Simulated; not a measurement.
Al2Se3 (Cc, No. 9), treated with G0W0@PBEsol (plane waves, hard PAW, contour deformation, complete-basis limit).

Settings: largest k mesh 4×4×4 (not extrapolated in the mesh).

Cell (measured lattice):

```yaml
crystal:
  lattice:
    - [5.84000, -3.36500, 0.00000]
    - [5.84000, 3.36500, 0.00000]
    - [-3.78102, 0.00000, 6.26788]
  atoms:
    - { symbol: Se, position: [0.58340, 0.75000, 0.00000] }
    - { symbol: Se, position: [0.75000, 0.58340, 0.50000] }
    - { symbol: Se, position: [0.91670, 0.08330, 0.00000] }
    - { symbol: Se, position: [0.08330, 0.91670, 0.50000] }
    - { symbol: Se, position: [0.25000, 0.41660, 0.00000] }
    - { symbol: Se, position: [0.41660, 0.25000, 0.50000] }
    - { symbol: Al, position: [0.62490, 0.45830, 0.12500] }
    - { symbol: Al, position: [0.45830, 0.62490, 0.62500] }
    - { symbol: Al, position: [0.29160, 0.12500, 0.12500] }
    - { symbol: Al, position: [0.12500, 0.29160, 0.62500] }
```

Q: Predict the band gap.

A: 
band gap: 2.76 eV (direct)

Measured, for comparison: band gap 3.1 eV (temperature not stated, not corrected to a static lattice, compiled measured gap; kind and temperature not stated; as tabulated in Kothakonda et al. (2022), arXiv:2208.02841).

Note: cell and atoms aren't relaxed at this level; the gap holds a correction of +0.08 eV to the complete basis.

Spin–orbit coupling is not included.

The program is a quantum-chemistry and plane-wave code.
